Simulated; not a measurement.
# AlPN (quartet): B3LYP, wB97M-V, B2PLYP, RPA-PBE over vertical spin and charge gaps and displaced geometries, cc-pVDZ

Aim: run AlPN (quartet) with these functionals over vertical spin and charge gaps and displaced geometries, and hold them against the top wave-function level at the same points.

Method: cc-pVDZ, all electrons in the functionals, frozen cores in the correlation of double hybrids and RPA; program: unnamed code, Gaussian basis.

Plan: B3LYP, wB97M-V, B2PLYP, RPA-PBE, at charge 0, quartet; charge 0, doublet; charge 0, sextet; charge 1, triplet; charge 1, quintet; displaced geometry v1; displaced geometry v2 (not every functional at every point).

41 further runs of the same task are left out: 16 for a known fault of the program, 14 that didn't finish, 11 set aside as unsound or not needed. Runs told in other sessions of the task aren't counted.

## (1) The geometry

The geometry is a PBE0/def2-TZVP stationary point (not a proven minimum).

3 atoms, charge 0, spin multiplicity 4.

Atoms are counted from 1 here; the program's logs count them from 0.

Bond lengths: N1–Al2 1.817 Å, Al2–P3 2.195 Å. Angles: N1–Al2–P3 180.0°.

No dispersion term is added; wB97M-V holds VV10 nonlocal correlation. B3LYP takes the VWN-RPA correlation.

The geometry shown and the zero of energy belong to the point charge 0, quartet. The yardstick, UCCSD(T), and other wave-function levels (R restricted, U unrestricted, valence and pair active spaces) come from earlier runs.

## (2) B3LYP, charge 0, quartet

in.yaml

```yaml
crystal:
  periodic: [false, false, false]
  atoms:
    - {symbol: N, position_ang: [0.000000, 0.000000, -1.943000]}
    - {symbol: Al, position_ang: [0.000000, 0.000000, -0.126200]}
    - {symbol: P, position_ang: [0.000000, 0.000000, 2.069200]}
basis:
  gaussian: {orbitals: cc-pVDZ}
magnetization: {spin_polarized: true, initial_magnetization: 3}
hamiltonian: {xc: {name: B3LYP}}
```

Started as:

```
$ dft run in.yaml --threads 1 --pin off --events-out ev --progress --plain --max-ram 2393MiB
```

What it wrote, shortened:

```text
Functional definition: B3LYP
  name "B3LYP"
  cite "Stephens, Devlin, Chabalowski & Frisch, J. Phys. Chem. 98, 11623 (1994) doi:10.1021/j100096a001"
  cite "Becke, Phys. Rev. A 38, 3098 (1988) doi:10.1103/PhysRevA.38.3098"
  cite "Lee, Yang & Parr, Phys. Rev. B 37, 785 (1988) doi:10.1103/PhysRevB.37.785"
  cite "Vosko, Wilk & Nusair, Can. J. Phys. 58, 1200 (1980) doi:10.1139/p80-159"
[...]
510 factors; integrals over basis functions are off by at most 6.3e-4 eV
[...]
mean field -17371.98838287 eV, -638.4087979137 hartree, gradient 1.0e-5 eV, S^2 3.819718; 11 other end points of the search recorded, 0 dependent functions left out
reference -17371.98858925 eV, -638.4088054983 hartree; 19, 16 occupied and 31, 34 virtual orbitals, 510 factors
Total energy: -17371.98858925 eV, -638.4088054983 hartree
```

It took 12 s on 1 thread of Arm Neoverse V1, shared host.

From the report: ⟨S²⟩ of the determinant 3.820 (pure quartet: 3.75).

## (3) B3LYP, charge 0, doublet

in.yaml: that of step 2 with these lines changed.

```diff
@@ -8,3 +8,3 @@
   gaussian: {orbitals: cc-pVDZ}
-magnetization: {spin_polarized: true, initial_magnetization: 3}
+magnetization: {spin_polarized: true, initial_magnetization: 1}
 hamiltonian: {xc: {name: B3LYP}}
```

Launched as before.

What it wrote, shortened:

```text
Functional definition: B3LYP
  name "B3LYP"
  cite "Stephens, Devlin, Chabalowski & Frisch, J. Phys. Chem. 98, 11623 (1994) doi:10.1021/j100096a001"
  cite "Becke, Phys. Rev. A 38, 3098 (1988) doi:10.1103/PhysRevA.38.3098"
  cite "Lee, Yang & Parr, Phys. Rev. B 37, 785 (1988) doi:10.1103/PhysRevB.37.785"
  cite "Vosko, Wilk & Nusair, Can. J. Phys. 58, 1200 (1980) doi:10.1139/p80-159"
[...]
510 factors; integrals over basis functions are off by at most 6.3e-4 eV
[...]
mean field -17371.94118192 eV, -638.4070633109 hartree, gradient 1.7e-5 eV, S^2 1.734940; 10 other end points of the search recorded, 0 dependent functions left out
reference -17371.94138742 eV, -638.4070708629 hartree; 18, 17 occupied and 32, 33 virtual orbitals, 510 factors
Total energy: -17371.94138742 eV, -638.4070708629 hartree
```

It took 8.5 s on 1 thread of Arm Neoverse V1, shared host.

From the report: ⟨S²⟩ of the determinant 1.735 (pure doublet: 0.75). The determinant of B3LYP (⟨S²⟩ 1.73) is far from a pure spin state, so its energy mixes those of several spin states; that is harmless only where they are near-degenerate.

From charge 0, quartet: +4.6 kJ/mol.

## (4) B3LYP, charge 0, sextet

in.yaml: that of step 3 with these lines changed.

```diff
@@ -8,3 +8,3 @@
   gaussian: {orbitals: cc-pVDZ}
-magnetization: {spin_polarized: true, initial_magnetization: 1}
+magnetization: {spin_polarized: true, initial_magnetization: 5}
 hamiltonian: {xc: {name: B3LYP}}
```

Same command.

What it wrote, shortened:

```text
Functional definition: B3LYP
  name "B3LYP"
  cite "Stephens, Devlin, Chabalowski & Frisch, J. Phys. Chem. 98, 11623 (1994) doi:10.1021/j100096a001"
  cite "Becke, Phys. Rev. A 38, 3098 (1988) doi:10.1103/PhysRevA.38.3098"
  cite "Lee, Yang & Parr, Phys. Rev. B 37, 785 (1988) doi:10.1103/PhysRevB.37.785"
  cite "Vosko, Wilk & Nusair, Can. J. Phys. 58, 1200 (1980) doi:10.1139/p80-159"
[...]
510 factors; integrals over basis functions are off by at most 6.3e-4 eV
[...]
mean field -17369.46267934 eV, -638.3159800210 hartree, gradient 4.5e-6 eV, S^2 8.756235; 4 other end points of the search recorded, 0 dependent functions left out
reference -17369.46288467 eV, -638.3159875667 hartree; 20, 15 occupied and 30, 35 virtual orbitals, 510 factors
Total energy: -17369.46288467 eV, -638.3159875667 hartree
```

Wall time 5 s (1 thread of Arm Neoverse V1, shared host).

From the report: ⟨S²⟩ of the determinant 8.756 (pure sextet: 8.75).

From charge 0, quartet: +243.7 kJ/mol.

## (5) B3LYP, charge 1, triplet

in.yaml: that of step 4 with these lines changed.

```diff
@@ -8,3 +8,4 @@
   gaussian: {orbitals: cc-pVDZ}
-magnetization: {spin_polarized: true, initial_magnetization: 5}
+total_charge: 1
+magnetization: {spin_polarized: true, initial_magnetization: 2}
 hamiltonian: {xc: {name: B3LYP}}
```

Same command.

What it wrote, shortened:

```text
Functional definition: B3LYP
  name "B3LYP"
  cite "Stephens, Devlin, Chabalowski & Frisch, J. Phys. Chem. 98, 11623 (1994) doi:10.1021/j100096a001"
  cite "Becke, Phys. Rev. A 38, 3098 (1988) doi:10.1103/PhysRevA.38.3098"
  cite "Lee, Yang & Parr, Phys. Rev. B 37, 785 (1988) doi:10.1103/PhysRevB.37.785"
  cite "Vosko, Wilk & Nusair, Can. J. Phys. 58, 1200 (1980) doi:10.1139/p80-159"
[...]
510 factors; integrals over basis functions are off by at most 6.3e-4 eV
[...]
mean field -17363.49477301 eV, -638.0966635086 hartree, gradient 9.8e-6 eV, S^2 2.974931; 11 other end points of the search recorded, 0 dependent functions left out
reference -17363.49498496 eV, -638.0966712978 hartree; 18, 16 occupied and 32, 34 virtual orbitals, 510 factors
Total energy: -17363.49498496 eV, -638.0966712978 hartree
```

Run time: 11 s. Hardware: 1 thread of Arm Neoverse V1, shared host.

From the report: ⟨S²⟩ of the determinant 2.975 (pure triplet: 2.00). The determinant of B3LYP (⟨S²⟩ 2.97) is far from a pure spin state, so its energy mixes those of several spin states; that is harmless only where they are near-degenerate.

From charge 0, quartet: +819.5 kJ/mol.

## (6) B3LYP, charge 1, quintet

in.yaml: that of step 5 with these lines changed.

```diff
@@ -9,3 +9,3 @@
 total_charge: 1
-magnetization: {spin_polarized: true, initial_magnetization: 2}
+magnetization: {spin_polarized: true, initial_magnetization: 4}
 hamiltonian: {xc: {name: B3LYP}}
```

Same command.

What it wrote, shortened:

```text
Functional definition: B3LYP
  name "B3LYP"
  cite "Stephens, Devlin, Chabalowski & Frisch, J. Phys. Chem. 98, 11623 (1994) doi:10.1021/j100096a001"
  cite "Becke, Phys. Rev. A 38, 3098 (1988) doi:10.1103/PhysRevA.38.3098"
  cite "Lee, Yang & Parr, Phys. Rev. B 37, 785 (1988) doi:10.1103/PhysRevB.37.785"
  cite "Vosko, Wilk & Nusair, Can. J. Phys. 58, 1200 (1980) doi:10.1139/p80-159"
[...]
510 factors; integrals over basis functions are off by at most 6.3e-4 eV
[...]
mean field -17363.70927179 eV, -638.1045461935 hartree, gradient 3.2e-5 eV, S^2 6.007926; 3 other end points of the search recorded, 0 dependent functions left out
reference -17363.70948579 eV, -638.1045540578 hartree; 19, 15 occupied and 31, 35 virtual orbitals, 510 factors
Total energy: -17363.70948579 eV, -638.1045540578 hartree
```

Wall time 4.2 s (1 thread of Arm Neoverse V1, shared host).

From the report: ⟨S²⟩ of the determinant 6.008 (pure quintet: 6.00).

From charge 0, quartet: +798.8 kJ/mol.

## (7) B3LYP, displaced geometry v1

in.yaml

```yaml
crystal:
  periodic: [false, false, false]
  atoms:
    - {symbol: N, position_ang: [-0.015433, -0.009008, -1.921360]}
    - {symbol: Al, position_ang: [-0.016266, -0.025151, -0.115713]}
    - {symbol: P, position_ang: [0.031698, 0.034159, 2.037073]}
basis:
  gaussian: {orbitals: cc-pVDZ}
magnetization: {spin_polarized: true, initial_magnetization: 3}
hamiltonian: {xc: {name: B3LYP}}
```

The command is unchanged.

What it wrote, shortened:

```text
Functional definition: B3LYP
  name "B3LYP"
  cite "Stephens, Devlin, Chabalowski & Frisch, J. Phys. Chem. 98, 11623 (1994) doi:10.1021/j100096a001"
  cite "Becke, Phys. Rev. A 38, 3098 (1988) doi:10.1103/PhysRevA.38.3098"
  cite "Lee, Yang & Parr, Phys. Rev. B 37, 785 (1988) doi:10.1103/PhysRevB.37.785"
  cite "Vosko, Wilk & Nusair, Can. J. Phys. 58, 1200 (1980) doi:10.1139/p80-159"
[...]
510 factors; integrals over basis functions are off by at most 6.5e-4 eV
[...]
mean field -17371.94925433 eV, -638.4073599665 hartree, gradient 3.6e-6 eV, S^2 3.813828; 6 other end points of the search recorded, 0 dependent functions left out
reference -17371.94946006 eV, -638.4073675270 hartree; 19, 16 occupied and 31, 34 virtual orbitals, 510 factors
Total energy: -17371.94946006 eV, -638.4073675270 hartree
```

Run time: 16 s. Hardware: 1 thread of Arm Neoverse V1, shared host.

From the report: ⟨S²⟩ of the determinant 3.814 (pure quartet: 3.75).

From charge 0, quartet: +3.8 kJ/mol.

## (8) B3LYP, displaced geometry v2

in.yaml

```yaml
crystal:
  periodic: [false, false, false]
  atoms:
    - {symbol: N, position_ang: [0.084376, 0.005225, -1.948002]}
    - {symbol: Al, position_ang: [-0.080498, 0.013599, -0.119609]}
    - {symbol: P, position_ang: [-0.003878, -0.018825, 2.067611]}
basis:
  gaussian: {orbitals: cc-pVDZ}
magnetization: {spin_polarized: true, initial_magnetization: 3}
hamiltonian: {xc: {name: B3LYP}}
```

Same command.

What it wrote, shortened:

```text
Functional definition: B3LYP
  name "B3LYP"
  cite "Stephens, Devlin, Chabalowski & Frisch, J. Phys. Chem. 98, 11623 (1994) doi:10.1021/j100096a001"
  cite "Becke, Phys. Rev. A 38, 3098 (1988) doi:10.1103/PhysRevA.38.3098"
  cite "Lee, Yang & Parr, Phys. Rev. B 37, 785 (1988) doi:10.1103/PhysRevB.37.785"
  cite "Vosko, Wilk & Nusair, Can. J. Phys. 58, 1200 (1980) doi:10.1139/p80-159"
[...]
510 factors; integrals over basis functions are off by at most 6.2e-4 eV
[...]
mean field -17371.98207005 eV, -638.4085659219 hartree, gradient 6.1e-6 eV, S^2 3.820665; 7 other end points of the search recorded, 0 dependent functions left out
reference -17371.98227737 eV, -638.4085735409 hartree; 19, 16 occupied and 31, 34 virtual orbitals, 510 factors
Total energy: -17371.98227737 eV, -638.4085735409 hartree
```

Run time: 18 s. Hardware: 1 thread of Arm Neoverse V1, shared host.

From the report: ⟨S²⟩ of the determinant 3.821 (pure quartet: 3.75).

From charge 0, quartet: +0.6 kJ/mol.

## (9) wB97M-V, charge 0, quartet

in.yaml

```yaml
crystal:
  periodic: [false, false, false]
  atoms:
    - {symbol: N, position_ang: [0.000000, 0.000000, -1.943000]}
    - {symbol: Al, position_ang: [0.000000, 0.000000, -0.126200]}
    - {symbol: P, position_ang: [0.000000, 0.000000, 2.069200]}
basis:
  gaussian: {orbitals: cc-pVDZ}
magnetization: {spin_polarized: true, initial_magnetization: 3}
hamiltonian: {xc: {name: wB97M-V}}
output: {orbitals: {seedname: orbitals}}
```

Same command.

What it wrote, shortened:

```text
Functional definition: wB97M-V
  name "wB97M-V"
  cite "Mardirossian & Head-Gordon, J. Chem. Phys. 144, 214110 (2016) doi:10.1063/1.4952647"
  cite "Becke, J. Chem. Phys. 107, 8554 (1997) doi:10.1063/1.475007"
  cite "Vydrov & Van Voorhis, J. Chem. Phys. 133, 244103 (2010) doi:10.1063/1.3521275"
  # Of w^i u^j: cxij and so on, Table III.
[...]
  gx(w, u) = 1 - cx + cx01*u + cx10*w
[...]
510 factors; integrals over basis functions are off by at most 6.3e-4 eV
147 factors; integrals over basis functions are off by at most 2.3e-5 eV
[...]
mean field -17369.44745710 eV, -638.3154206142 hartree, gradient 1.4e-5 eV, S^2 3.823851; 7 other end points of the search recorded, 0 dependent functions left out
reference -17369.44749412 eV, -638.3154219745 hartree; 19, 16 occupied and 31, 34 virtual orbitals, 510 factors
Total energy: -17369.44749412 eV, -638.3154219745 hartree
```

It took 29 s on 1 thread of Arm Neoverse V1, shared host.

From the report: ⟨S²⟩ of the determinant 3.824 (pure quartet: 3.75).

## (10) wB97M-V, charge 0, doublet

in.yaml: that of step 9 with these lines changed.

```diff
@@ -8,3 +8,3 @@
   gaussian: {orbitals: cc-pVDZ}
-magnetization: {spin_polarized: true, initial_magnetization: 3}
+magnetization: {spin_polarized: true, initial_magnetization: 1}
 hamiltonian: {xc: {name: wB97M-V}}
```

Same command.

What it wrote, shortened:

```text
Functional definition: wB97M-V
  name "wB97M-V"
  cite "Mardirossian & Head-Gordon, J. Chem. Phys. 144, 214110 (2016) doi:10.1063/1.4952647"
  cite "Becke, J. Chem. Phys. 107, 8554 (1997) doi:10.1063/1.475007"
  cite "Vydrov & Van Voorhis, J. Chem. Phys. 133, 244103 (2010) doi:10.1063/1.3521275"
  # Of w^i u^j: cxij and so on, Table III.
[...]
  gx(w, u) = 1 - cx + cx01*u + cx10*w
[...]
510 factors; integrals over basis functions are off by at most 6.3e-4 eV
147 factors; integrals over basis functions are off by at most 2.3e-5 eV
[...]
mean field -17369.44010575 eV, -638.3151504569 hartree, gradient 1.7e-5 eV, S^2 1.729513; 10 other end points of the search recorded, 0 dependent functions left out
reference -17369.44014320 eV, -638.3151518332 hartree; 18, 17 occupied and 32, 33 virtual orbitals, 510 factors
Total energy: -17369.44014320 eV, -638.3151518332 hartree
```

Run time: 52 s. Hardware: 1 thread of Arm Neoverse V1, shared host.

From the report: ⟨S²⟩ of the determinant 1.730 (pure doublet: 0.75). The determinant of wB97M-V (⟨S²⟩ 1.73) is far from a pure spin state, so its energy mixes those of several spin states; that is harmless only where they are near-degenerate.

From charge 0, quartet: +0.7 kJ/mol.

## (11) wB97M-V, charge 0, sextet

in.yaml: that of step 10 with these lines changed.

```diff
@@ -8,4 +8,4 @@
   gaussian: {orbitals: cc-pVDZ}
-magnetization: {spin_polarized: true, initial_magnetization: 1}
+magnetization: {spin_polarized: true, initial_magnetization: 5}
 hamiltonian: {xc: {name: wB97M-V}}
-output: {orbitals: {seedname: orbitals}}
+output: {forces: true, orbitals: {seedname: orbitals}}
```

The command is unchanged.

What it wrote:

```text
Functional definition: wB97M-V
  name "wB97M-V"
  cite "Mardirossian & Head-Gordon, J. Chem. Phys. 144, 214110 (2016) doi:10.1063/1.4952647"
  cite "Becke, J. Chem. Phys. 107, 8554 (1997) doi:10.1063/1.475007"
  cite "Vydrov & Van Voorhis, J. Chem. Phys. 133, 244103 (2010) doi:10.1063/1.3521275"
  # Of w^i u^j: cxij and so on, Table III.
  parameter omega = 0.3/bohr
  parameter cx = 0.15
  parameter cx01 = 1.007
  parameter cx10 = 0.259
  parameter css00 = 0.443
  parameter css04 = -1.437
  parameter css10 = -4.535
  parameter css20 = -3.390
  parameter css43 = 4.278
  parameter cos00 = 1.000
  parameter cos10 = 1.358
  parameter cos20 = 2.924
  parameter cos21 = -8.812
  parameter cos60 = -1.390
  parameter cos61 = 9.142
  parameter b = 6.0
  parameter c = 0.01
  gx(w, u) = 1 - cx + cx01*u + cx10*w
  gss(w, u) = css00 + css04*u^4 + css10*w + css20*w^2 + css43*w^4*u^3
  gos(w, u) = cos00 + cos10*w + (cos20 + cos21*u)*w^2 + (cos60 + cos61*u)*w^6
  exchange = spin_sum(e_x_unif_sr(omega)*gx(b97_w, b97_u_x)) + cx*exact_x_sr(omega) + exact_x_lr(omega)
  correlation = spin_sum(e_c_pw_mod_same_spin*gss(b97_w, b97_u_same))
      + integral(e_c_pw_mod_opposite_spin*gos(b97_w_opposite, b97_u_opposite)) + vv10(b, c)
510 factors; integrals over basis functions are off by at most 6.3e-4 eV
147 factors; integrals over basis functions are off by at most 2.3e-5 eV
mean field evaluation 1: about -17366.0960 eV, gradient 1.4e1 eV
mean field evaluation 2: about -17366.6530 eV, gradient 1.0e1 eV
mean field evaluation 4: about -17367.2073 eV, gradient 3.5e-1 eV
mean field evaluation 8: about -17367.2413 eV, gradient 4.7e-2 eV
mean field evaluation 16: about -17367.2413 eV, gradient 2.1e-5 eV
mean field -17367.24132460 eV, -638.2343467401 hartree, gradient 2.1e-5 eV, S^2 8.756080; 2 other end points of the search recorded, 0 dependent functions left out
the calculation of the forces begins
reference -17367.24135987 eV, -638.2343480362 hartree; 20, 15 occupied and 30, 35 virtual orbitals, 510 factors
Total energy: -17367.24135987 eV, -638.2343480362 hartree
Atom 0 at     0.000000     0.000000    -1.943000 Å, force     0.000000    -0.000000    -2.793674 eV/Å
Atom 1 at     0.000000     0.000000    -0.126200 Å, force    -0.000000     0.000000    -0.389436 eV/Å
Atom 2 at     0.000000     0.000000     2.069200 Å, force     0.000000     0.000000     3.183109 eV/Å
Dipole moment:     0.000000     0.000000     0.213220 e Å
```

It took 10 s on 1 thread of Arm Neoverse V1, shared host.

From the report: ⟨S²⟩ of the determinant 8.756 (pure sextet: 8.75).

From charge 0, quartet: +212.9 kJ/mol.

(Continued in part 2 of 3.)
